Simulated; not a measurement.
Chalcopyrite AgAlSe₂, treated with LDA (PAW).

Run with plane-wave cutoff 520 eV, 8×8×8 k mesh, Fermi–Dirac smearing 0.01 eV, no spin polarisation, scalar-relativistic PAW data made under PBE.

Shape and atoms are relaxed at each volume.

The direct gap at Γ against volume; x = 100 ln(V/23.291 Å³). One gap is withheld.

```csv
V (Å³/atom),x,gap (eV)
22.359,-4.08,?
22.825,-2.02,1.122
23.291,0.00,1.050
23.757,1.98,0.983
24.223,3.92,0.920
```

Task: Fit a straight line to the rows shown, give the volume deformation potential and predict the withheld gap.

Result: Means of the 4 rows: x̄ = 0.970, ȳ = 1.0188 eV. Σ(x − x̄)(y − ȳ) = -0.6665 and Σ(x − x̄)² = 19.604, so the slope is -0.0340 eV per unit of x, and dE_g/d ln V = -3.4 eV. At x = -4.08: 1.0188 + (-0.0340) × (-4.08 − (0.970)) = 1.190 eV. The run gives 1.195 eV, 0.005 eV above the line.

Measured, for comparison: band gap 2.55 eV (temperature not stated, not corrected to a static lattice, direct or pseudo-direct at Γ; as tabulated in Ghosh et al. (2024), arXiv:2401.16805).

Spin–orbit coupling is not included.
